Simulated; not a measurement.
AgF:
```xyz
2
Lattice="0.0000 2.5115 2.5115 2.5115 0.0000 2.5115 2.5115 2.5115 0.0000" Properties=species:S:1:pos:R:3 pbc="T T T"
Ag     0.0000     0.0000     0.0000
F      2.5115     2.5115     2.5115
```

Relaxed with PBE.

Question: List the phonon frequencies at the special points (DFPT on a 4×4×4 q-mesh, Fourier-interpolated; PBE (plane waves, PAW)).

Answer: In cm⁻¹; no LO–TO term at Γ, as the run had none.

```
q           frequencies
-  --------------------
Γ     0 0 0 160 160 160
X  18 18 31 180 180 204
U  10 21 71 145 189 196
K  10 21 71 145 189 196
L   41 41 65 65 111 229
W  22 22 81 147 191 191
```

Space group Fm-3m (rock salt). The first step of the workflow began from a Materials Project structure, measured or hypothetical; the Crystallography Open Database files this formula in space group No. 225, but the cells were not matched. Whether it is the stable phase at ambient conditions was not checked. The PBE relaxation kept the symmetry of its start; phonons on a q-mesh show no instability. The run is not spin-polarised. The measured gap is 2.80 eV (0 K or low temperature; 5 K; as given in arXiv:1206.3780), which this level misses. As this level gives no gap, phonon frequencies hold no LO–TO term and depend on the k-mesh and smearing (Fermi–Dirac, 0.1 eV here).

Potentials: the later of the program's two PAW sets.
